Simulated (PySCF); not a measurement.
**Cl³⁺, Cl⁻, Cl: ionisation energies and electron affinity and excitation energies in aug-cc-pV(D+d)Z**

Wanted: the ionisation energy and electron affinity and excitation energy of chlorine, up a ladder of methods.

Method: unrestricted determinants in a Gaussian basis, no spin-orbit coupling in the energies. Code: PySCF 2.14.0.

## Step 1: What is computed

* Element: chlorine (Z = 17)
* Basis: aug-cc-pV(D+d)Z (5s4p3d, 32 functions)
* Hamiltonian: the non-relativistic Hamiltonian (point nucleus)
* State 1: Cl³⁺: [Ne] 3s2 3p2, high-spin 3P determinant
* State 2: Cl⁻: [Ar], closed-shell 1S
* State 3: Cl: [Ne] 3s1 3p6, 2S determinant (an excited configuration)
* Needed too, but not shown: Cl²⁺ [Ne] 3s2 3p3 (4S), Cl [Ne] 3s2 3p5 (2P)
* Methods: UHF, LDA, PBE, PBE0, r2SCAN, PW91, MN15, BHandHLYP, r2SCAN0, ROHF, MP2
* Core shells frozen in the correlated runs: valence: [Ne] (for Cl³⁺)

The outer shells:

Cl3+ [Ne] 3s2 3p2
```
[Ne] core
3s [↑↓]
3p [↑ ][↑ ][  ]
```

Cl- [Ar]
```
[Ne] core
3s [↑↓]
3p [↑↓][↑↓][↑↓]
```

Cl [Ne] 3s1 3p6
```
[Ne] core
3s [↑ ]
3p [↑↓][↑↓][↑↓]
```

The runs were made by one driver on top of PySCF. The scripts below sum up each run's settings (the driver also hands on starting orbitals that pick excited configurations, and frozen orbitals as a list rather than a count), and the logs come from the driver's own runs. The driver starts from symmetry-adapted Hartree-Fock orbitals, holds the occupation by maximum overlap and uses a logarithmic radial grid for functionals, so a plain start would take other cycles.

The integrals over 32 functions and the set-up took 0.05 s of CPU time.

## Step 2: Cl³⁺

#### UHF

input.py

```python
from pyscf import gto, scf, dft, mp, cc
import basis_set_exchange as bse
mol = gto.M(atom="Cl 0 0 0", charge=3, spin=2, symmetry="D2h",
            basis=gto.basis.parse(bse.get_basis("aug-cc-pV(D+d)Z", elements=["Cl"], fmt="nwchem")))
mf = scf.UHF(mol)
mf.irrep_nelec = {'Ag': (3, 3), 'B1u': (2, 1), 'B2u': (2, 1), 'B3u': (1, 1)}
mf.kernel()
```

Standard output:

```text
damping factor = 0
level_shift factor = 0
DIIS = <class 'pyscf.scf.diis.CDIIS'>
diis_start_cycle = 1
diis_space = 10
diis_damp = 0
SCF conv_tol = 1e-09
SCF conv_tol_grad = None
number electrons alpha = 8  beta = 6
cycle= 1 E= -456.777829120764  delta_E= -0.00496  |g|= 0.0291  |ddm|= 0.086
cycle= 2 E= -456.778414266417  delta_E= -0.000585  |g|= 0.0102  |ddm|= 0.0292
cycle= 3 E= -456.778496316161  delta_E= -8.2e-05  |g|= 0.000276  |ddm|= 0.0158
cycle= 4 E= -456.778496350398  delta_E= -3.42e-08  |g|= 2.45e-05  |ddm|= 0.000648
cycle= 5 E= -456.77849635081  delta_E= -4.11e-10  |g|= 1.61e-06  |ddm|= 0.00012
converged SCF energy = -456.77849635081  <S^2> = 2.0092911  2S+1 = 3.0061877
```

CPU time 0.18 s on a shared host, the integrals not counted.

Orbital energies by shell (radii are means over both spins):

```csv
shell,electrons,mean orbital energy (eV),spread (eV),rms radius (bohr)
1s α,1,-2901.6,0,0.106
1s β,1,-2900.7,0,0.106
2s α,1,-334.16,0,0.480
2s β,1,-333.35,0,0.480
2p α,3,-265.40,0.666,0.451
2p β,3,-263.96,0.919,0.451
3s α,1,-69.312,0,1.51
3s β,1,-61.659,0,1.51
3p α,2,-53.013,0,1.64
```

⟨S²⟩ = 2.009, ⟨L²⟩ = 2.03.

Spin-orbit constants on these orbitals (cm⁻¹; bare nucleus, screened nucleus, mean field): 3p 957.6, 844.9, 784.4. To first order in LS coupling the lowest level has J = 0 and lies 0.0972 eV below the centre of the term.

#### LDA

input.py differs from the last one in:

```diff
@@ -4,3 +4,3 @@
             basis=gto.basis.parse(bse.get_basis("aug-cc-pV(D+d)Z", elements=["Cl"], fmt="nwchem")))
-mf = scf.UHF(mol)
+mf = dft.UKS(mol, xc="LDA,VWN")
 mf.irrep_nelec = {'Ag': (3, 3), 'B1u': (2, 1), 'B2u': (2, 1), 'B3u': (1, 1)}
```

Standard output:

```text
damping factor = 0
level_shift factor = 0
DIIS = <class 'pyscf.scf.diis.CDIIS'>
diis_start_cycle = 1
diis_space = 10
diis_damp = 0
SCF conv_tol = 1e-09
SCF conv_tol_grad = None
number electrons alpha = 8  beta = 6
XC functionals = LDA,VWN
    P. A. M. Dirac.,  Math. Proc. Cambridge Philos. Soc. 26, 376 (1930)
    F. Bloch.,  Z. Phys. 57, 545 (1929)
    S. H. Vosko, L. Wilk, and M. Nusair.,  Can. J. Phys. 58, 1200 (1980)
cycle= 1 E= -455.817296459087  delta_E= -0.00502  |g|= 0.0125  |ddm|= 0.255
cycle= 2 E= -455.81732250537  delta_E= -2.6e-05  |g|= 0.00138  |ddm|= 0.0099
cycle= 3 E= -455.817322859094  delta_E= -3.54e-07  |g|= 9.32e-05  |ddm|= 0.00323
cycle= 4 E= -455.817322862954  delta_E= -3.86e-09  |g|= 1.01e-05  |ddm|= 0.000445
cycle= 5 E= -455.817322862999  delta_E= -4.56e-11  |g|= 2.76e-08  |ddm|= 5.43e-05
converged SCF energy = -455.817322862999  <S^2> = 2.0011538  2S+1 = 3.0007691
```

CPU time 0.09 s on a shared host, the integrals not counted.

#### PBE

input.py differs from the last one in:

```diff
@@ -4,3 +4,3 @@
             basis=gto.basis.parse(bse.get_basis("aug-cc-pV(D+d)Z", elements=["Cl"], fmt="nwchem")))
-mf = dft.UKS(mol, xc="LDA,VWN")
+mf = dft.UKS(mol, xc="PBE")
 mf.irrep_nelec = {'Ag': (3, 3), 'B1u': (2, 1), 'B2u': (2, 1), 'B3u': (1, 1)}
```

Standard output:

```text
damping factor = 0
level_shift factor = 0
DIIS = <class 'pyscf.scf.diis.CDIIS'>
diis_start_cycle = 1
diis_space = 10
diis_damp = 0
SCF conv_tol = 1e-09
SCF conv_tol_grad = None
number electrons alpha = 8  beta = 6
XC functionals = PBE
    J. P. Perdew, K. Burke, and M. Ernzerhof.,  Phys. Rev. Lett. 77, 3865 (1996)
    J. P. Perdew, K. Burke, and M. Ernzerhof.,  Phys. Rev. Lett. 78, 1396 (1997)
    J. P. Perdew, K. Burke, and M. Ernzerhof.,  Phys. Rev. Lett. 77, 3865 (1996)
    J. P. Perdew, K. Burke, and M. Ernzerhof.,  Phys. Rev. Lett. 78, 1396 (1997)
cycle= 1 E= -457.14379392885  delta_E= -0.00434  |g|= 0.0105  |ddm|= 0.287
cycle= 2 E= -457.143833888872  delta_E= -4e-05  |g|= 0.00111  |ddm|= 0.0134
cycle= 3 E= -457.143834578392  delta_E= -6.9e-07  |g|= 0.000154  |ddm|= 0.0016
cycle= 4 E= -457.143834592903  delta_E= -1.45e-08  |g|= 9.81e-06  |ddm|= 0.000311
cycle= 5 E= -457.14383459294  delta_E= -3.68e-11  |g|= 1.3e-07  |ddm|= 5.28e-05
converged SCF energy = -457.14383459294  <S^2> = 2.0023898  2S+1 = 3.0015928
```

CPU time 0.16 s on a shared host, the integrals not counted.

#### PBE0

input.py differs from the last one in:

```diff
@@ -4,3 +4,3 @@
             basis=gto.basis.parse(bse.get_basis("aug-cc-pV(D+d)Z", elements=["Cl"], fmt="nwchem")))
-mf = dft.UKS(mol, xc="PBE")
+mf = dft.UKS(mol, xc="PBE0")
 mf.irrep_nelec = {'Ag': (3, 3), 'B1u': (2, 1), 'B2u': (2, 1), 'B3u': (1, 1)}
```

Standard output:

```text
damping factor = 0
level_shift factor = 0
DIIS = <class 'pyscf.scf.diis.CDIIS'>
diis_start_cycle = 1
diis_space = 10
diis_damp = 0
SCF conv_tol = 1e-09
SCF conv_tol_grad = None
number electrons alpha = 8  beta = 6
XC functionals = PBE0
    C. Adamo and V. Barone.,  J. Chem. Phys. 110, 6158 (1999)
    M. Ernzerhof and G. E. Scuseria.,  J. Chem. Phys. 110, 5029 (1999)
cycle= 1 E= -457.182092727171  delta_E= -0.00365  |g|= 0.0109  |ddm|= 0.237
cycle= 2 E= -457.182181842116  delta_E= -8.91e-05  |g|= 0.00217  |ddm|= 0.0153
cycle= 3 E= -457.182185700659  delta_E= -3.86e-06  |g|= 0.000102  |ddm|= 0.0038
cycle= 4 E= -457.182185705326  delta_E= -4.67e-09  |g|= 4.35e-06  |ddm|= 0.000233
cycle= 5 E= -457.182185705333  delta_E= -6.93e-12  |g|= 2.26e-07  |ddm|= 2.55e-05
converged SCF energy = -457.182185705333  <S^2> = 2.0035568  2S+1 = 3.0023703
```

CPU time 0.17 s on a shared host, the integrals not counted.

#### r2SCAN

input.py differs from the last one in:

```diff
@@ -4,3 +4,3 @@
             basis=gto.basis.parse(bse.get_basis("aug-cc-pV(D+d)Z", elements=["Cl"], fmt="nwchem")))
-mf = dft.UKS(mol, xc="PBE0")
+mf = dft.UKS(mol, xc="R2SCAN")
 mf.irrep_nelec = {'Ag': (3, 3), 'B1u': (2, 1), 'B2u': (2, 1), 'B3u': (1, 1)}
```

Standard output:

```text
damping factor = 0
level_shift factor = 0
DIIS = <class 'pyscf.scf.diis.CDIIS'>
diis_start_cycle = 1
diis_space = 10
diis_damp = 0
SCF conv_tol = 1e-09
SCF conv_tol_grad = None
number electrons alpha = 8  beta = 6
XC functionals = R2SCAN
    J. W. Furness, A. D. Kaplan, J. Ning, J. P. Perdew, and J. Sun.,  J. Phys. Chem. Lett. 11, 8208-8215 (2020)
    J. W. Furness, A. D. Kaplan, J. Ning, J. P. Perdew, and J. Sun.,  J. Phys. Chem. Lett. 11, 9248-9248 (2020)
    J. W. Furness, A. D. Kaplan, J. Ning, J. P. Perdew, and J. Sun.,  J. Phys. Chem. Lett. 11, 8208-8215 (2020)
    J. W. Furness, A. D. Kaplan, J. Ning, J. P. Perdew, and J. Sun.,  J. Phys. Chem. Lett. 11, 9248-9248 (2020)
cycle= 1 E= -457.294427614696  delta_E= -0.00441  |g|= 0.013  |ddm|= 0.159
cycle= 2 E= -457.294546245208  delta_E= -0.000119  |g|= 0.00236  |ddm|= 0.0193
cycle= 3 E= -457.294550583133  delta_E= -4.34e-06  |g|= 0.000214  |ddm|= 0.00456
cycle= 4 E= -457.294550601941  delta_E= -1.88e-08  |g|= 3.16e-06  |ddm|= 0.000461
cycle= 5 E= -457.294550601947  delta_E= -5.68e-12  |g|= 3.47e-07  |ddm|= 1.54e-05
converged SCF energy = -457.294550601947  <S^2> = 2.005519  2S+1 = 3.0036771
```

CPU time 0.31 s on a shared host, the integrals not counted.

#### PW91

input.py differs from the last one in:

```diff
@@ -4,3 +4,3 @@
             basis=gto.basis.parse(bse.get_basis("aug-cc-pV(D+d)Z", elements=["Cl"], fmt="nwchem")))
-mf = dft.UKS(mol, xc="R2SCAN")
+mf = dft.UKS(mol, xc="PW91,PW91")
 mf.irrep_nelec = {'Ag': (3, 3), 'B1u': (2, 1), 'B2u': (2, 1), 'B3u': (1, 1)}
```

Standard output:

```text
damping factor = 0
level_shift factor = 0
DIIS = <class 'pyscf.scf.diis.CDIIS'>
diis_start_cycle = 1
diis_space = 10
diis_damp = 0
SCF conv_tol = 1e-09
SCF conv_tol_grad = None
number electrons alpha = 8  beta = 6
XC functionals = PW91,PW91
    J. P. Perdew. In P. Ziesche and H. Eschrig, editors, Proceedings of the 75. WE-Heraeus-Seminar and 21st Annual International Symposium on Electronic Structure of Solids, 11. Berlin, 1991. Akademie Verlag.
    J. P. Perdew, J. A. Chevary, S. H. Vosko, K. A. Jackson, M. R. Pederson, D. J. Singh, and C. Fiolhais.,  Phys. Rev. B 46, 6671 (1992)
    J. P. Perdew, J. A. Chevary, S. H. Vosko, K. A. Jackson, M. R. Pederson, D. J. Singh, and C. Fiolhais.,  Phys. Rev. B 48, 4978 (1993)
    J. P. Perdew. In P. Ziesche and H. Eschrig, editors, Proceedings of the 75. WE-Heraeus-Seminar and 21st Annual International Symposium on Electronic Structure of Solids, 11. Berlin, 1991. Akademie Verlag.
    J. P. Perdew, J. A. Chevary, S. H. Vosko, K. A. Jackson, M. R. Pederson, D. J. Singh, and C. Fiolhais.,  Phys. Rev. B 46, 6671 (1992)
    J. P. Perdew, J. A. Chevary, S. H. Vosko, K. A. Jackson, M. R. Pederson, D. J. Singh, and C. Fiolhais.,  Phys. Rev. B 48, 4978 (1993)
cycle= 1 E= -457.311428624838  delta_E= -0.0043  |g|= 0.01  |ddm|= 0.304
cycle= 2 E= -457.311468211966  delta_E= -3.96e-05  |g|= 0.00102  |ddm|= 0.0172
cycle= 3 E= -457.311468886123  delta_E= -6.74e-07  |g|= 0.00015  |ddm|= 0.00155
cycle= 4 E= -457.311468892886  delta_E= -6.76e-09  |g|= 6.21e-05  |ddm|= 0.000339
cycle= 5 E= -457.311468895953  delta_E= -3.07e-09  |g|= 5.72e-05  |ddm|= 0.000111
cycle= 6 E= -457.311468896824  delta_E= -8.72e-10  |g|= 5.45e-05  |ddm|= 3.25e-05
cycle= 7 E= -457.311468872846  delta_E= 2.4e-08  |g|= 0.000462  |ddm|= 0.000299
cycle= 8 E= -457.311468898001  delta_E= -2.52e-08  |g|= 1.88e-05  |ddm|= 0.000242
cycle= 9 E= -457.311468897906  delta_E= 9.45e-11  |g|= 2.79e-05  |ddm|= 8.07e-06
converged SCF energy = -457.311468897906  <S^2> = 2.0023701  2S+1 = 3.0015797
```

CPU time 0.29 s on a shared host, the integrals not counted.

#### MN15

input.py differs from the last one in:

```diff
@@ -4,3 +4,3 @@
             basis=gto.basis.parse(bse.get_basis("aug-cc-pV(D+d)Z", elements=["Cl"], fmt="nwchem")))
-mf = dft.UKS(mol, xc="PW91,PW91")
+mf = dft.UKS(mol, xc="MN15")
 mf.irrep_nelec = {'Ag': (3, 3), 'B1u': (2, 1), 'B2u': (2, 1), 'B3u': (1, 1)}
```

Standard output:

```text
damping factor = 0
level_shift factor = 0
DIIS = <class 'pyscf.scf.diis.CDIIS'>
diis_start_cycle = 1
diis_space = 10
diis_damp = 0
SCF conv_tol = 1e-09
SCF conv_tol_grad = None
number electrons alpha = 8  beta = 6
XC functionals = MN15
    H. S. Yu, X. He, S. L. Li, and D. G. Truhlar.,  Chem. Sci. 7, 5032-5051 (2016)
    H. S. Yu, X. He, S. L. Li, and D. G. Truhlar.,  Chem. Sci. 7, 5032-5051 (2016)
cycle= 1 E= -457.205460225242  delta_E= -0.00611  |g|= 0.0114  |ddm|= 0.303
cycle= 2 E= -457.205551599695  delta_E= -9.14e-05  |g|= 0.00259  |ddm|= 0.022
cycle= 3 E= -457.205557077427  delta_E= -5.48e-06  |g|= 0.000262  |ddm|= 0.00553
cycle= 4 E= -457.205557122235  delta_E= -4.48e-08  |g|= 1.56e-05  |ddm|= 0.000517
cycle= 5 E= -457.205557122402  delta_E= -1.67e-10  |g|= 5.9e-07  |ddm|= 5.4e-05
converged SCF energy = -457.205557122402  <S^2> = 2.0018673  2S+1 = 3.0012446
```

CPU time 0.32 s on a shared host, the integrals not counted.

#### BHandHLYP

input.py differs from the last one in:

```diff
@@ -4,3 +4,3 @@
             basis=gto.basis.parse(bse.get_basis("aug-cc-pV(D+d)Z", elements=["Cl"], fmt="nwchem")))
-mf = dft.UKS(mol, xc="MN15")
+mf = dft.UKS(mol, xc="BHANDHLYP")
 mf.irrep_nelec = {'Ag': (3, 3), 'B1u': (2, 1), 'B2u': (2, 1), 'B3u': (1, 1)}
```

Standard output:

```text
damping factor = 0
level_shift factor = 0
DIIS = <class 'pyscf.scf.diis.CDIIS'>
diis_start_cycle = 1
diis_space = 10
diis_damp = 0
SCF conv_tol = 1e-09
SCF conv_tol_grad = None
number electrons alpha = 8  beta = 6
XC functionals = BHANDHLYP
    A. D. Becke.,  J. Chem. Phys. 98, 1372 (1993)
    Defined through Gaussian implementation.
cycle= 1 E= -457.353352051049  delta_E= -0.00312  |g|= 0.0135  |ddm|= 0.173
cycle= 2 E= -457.35348946159  delta_E= -0.000137  |g|= 0.00327  |ddm|= 0.0183
cycle= 3 E= -457.353498007245  delta_E= -8.55e-06  |g|= 6.45e-05  |ddm|= 0.00547
cycle= 4 E= -457.353498008686  delta_E= -1.44e-09  |g|= 3.99e-06  |ddm|= 0.000231
cycle= 5 E= -457.353498008692  delta_E= -6.31e-12  |g|= 3.88e-07  |ddm|= 1.91e-05
converged SCF energy = -457.353498008692  <S^2> = 2.0042627  2S+1 = 3.0028405
```

It used 0.17 s of CPU time after the integrals (shared host).

#### r2SCAN0

input.py differs from the last one in:

```diff
@@ -4,3 +4,3 @@
             basis=gto.basis.parse(bse.get_basis("aug-cc-pV(D+d)Z", elements=["Cl"], fmt="nwchem")))
-mf = dft.UKS(mol, xc="BHANDHLYP")
+mf = dft.UKS(mol, xc="HYB_MGGA_XC_R2SCAN0")
 mf.irrep_nelec = {'Ag': (3, 3), 'B1u': (2, 1), 'B2u': (2, 1), 'B3u': (1, 1)}
```

Standard output:

```text
damping factor = 0
level_shift factor = 0
DIIS = <class 'pyscf.scf.diis.CDIIS'>
diis_start_cycle = 1
diis_space = 10
diis_damp = 0
SCF conv_tol = 1e-09
SCF conv_tol_grad = None
number electrons alpha = 8  beta = 6
XC functionals = HYB_MGGA_XC_R2SCAN0
    M. Bursch, H. Neugebauer, S. Ehlert, and S. Grimme.,  J. Chem. Phys. 156, 134105 (2022)
cycle= 1 E= -457.296907227506  delta_E= -0.0042  |g|= 0.0156  |ddm|= 0.15
cycle= 2 E= -457.297097435734  delta_E= -0.00019  |g|= 0.00364  |ddm|= 0.0223
cycle= 3 E= -457.297108452611  delta_E= -1.1e-05  |g|= 9.68e-05  |ddm|= 0.00667
cycle= 4 E= -457.297108454941  delta_E= -2.33e-09  |g|= 6.04e-06  |ddm|= 0.00021
cycle= 5 E= -457.297108454965  delta_E= -2.43e-11  |g|= 5.9e-07  |ddm|= 3.6e-05
converged SCF energy = -457.297108454965  <S^2> = 2.0061399  2S+1 = 3.0040905
```

CPU time 0.32 s on a shared host, the integrals not counted.

## Step 3: Cl³⁺, continued

#### ROHF

Standard output:

```text
damping factor = 0
level_shift factor = 0
DIIS = <class 'pyscf.scf.diis.CDIIS'>
diis_start_cycle = 1
diis_space = 10
diis_damp = 0
SCF conv_tol = 1e-09
SCF conv_tol_grad = None
irrep_nelec {'Ag': (3, 3), 'B1g': (0, 0), 'B2g': (0, 0), 'B3g': (0, 0), 'B1u': (2, 1), 'B2u': (2, 1), 'B3u': (1, 1)}
HOMO (B2u) = -1.6034444549011  LUMO (B3u) = -1.38274162283125
cycle= 1 E= -456.772587673467  delta_E= 0.00591  |g|= 0.0175  |ddm|= 0.219
HOMO (B1u) = -1.60349611788049  LUMO (B3u) = -1.38291425159088
cycle= 2 E= -456.772691189819  delta_E= -0.000104  |g|= 0.00396  |ddm|= 0.0221
HOMO (B2u) = -1.60400353936582  LUMO (B3u) = -1.38313148750505
cycle= 3 E= -456.772696403929  delta_E= -5.21e-06  |g|= 0.000259  |ddm|= 0.00538
HOMO (B2u) = -1.60385187384243  LUMO (B3u) = -1.38299325914757
cycle= 4 E= -456.772696413906  delta_E= -9.98e-09  |g|= 1.6e-05  |ddm|= 0.000223
HOMO (B2u) = -1.60386800756639  LUMO (B3u) = -1.38300707786264
cycle= 5 E= -456.77269641396  delta_E= -5.43e-11  |g|= 1.54e-06  |ddm|= 2.76e-05
converged SCF energy = -456.77269641396
```

CPU time 0.02 s on a shared host, the integrals not counted.

Restricted open-shell Hartree-Fock on the same occupation, started from the unrestricted density.

#### MP2 (valence)

input.py

```python
from pyscf import gto, scf, dft, mp, cc
import basis_set_exchange as bse
mol = gto.M(atom="Cl 0 0 0", charge=3, spin=2, symmetry="D2h",
            basis=gto.basis.parse(bse.get_basis("aug-cc-pV(D+d)Z", elements=["Cl"], fmt="nwchem")))
mf = scf.UHF(mol)
mf.irrep_nelec = {'Ag': (3, 3), 'B1u': (2, 1), 'B2u': (2, 1), 'B3u': (1, 1)}
mf.kernel()
mp.UMP2(mf, frozen=5).kernel()
```

This step left no log, only its results.

CPU time 0.01 s on a shared host, the integrals not counted.

With 4 electrons correlated, the MP2 correlation energy is -0.05783 hartree (-0.00895 same spin, -0.04888 opposite spin); the SCS form gives -0.06164. Largest pairs of shells: 3s-3p -0.0355, 3s-3s -0.0162, 3p-3p -0.0061.

Radial density 4πr²ρ of Cl³⁺ at UHF:

| r (bohr) | density | spin density |
| --- | --- | --- |
| 0.00127 | 0.0622 | 0.000 |
| 0.00213 | 0.171 | 0.000 |
| 0.00358 | 0.460 | 0.000 |
| 0.00603 | 1.20 | 0.000 |
| 0.0101 | 2.95 | 0.000 |
| 0.0171 | 6.61 | 0.001 |
| 0.0287 | 12.6 | 0.003 |
| 0.0482 | 18.6 | 0.014 |
| 0.0811 | 18.4 | 0.058 |
| 0.136 | 13.4 | 0.193 |
| 0.230 | 16.6 | 0.352 |
| 0.386 | 17.8 | 0.156 |
| 0.650 | 6.13 | 0.139 |
| 1.09 | 3.35 | 1.386 |
| 1.84 | 1.93 | 1.035 |
| 3.09 | 0.103 | 0.062 |
| 5.20 | 0.000234 | 0.000 |
| 8.74 | 1.77e-05 | 0.000 |

[end of part 1 of 3]
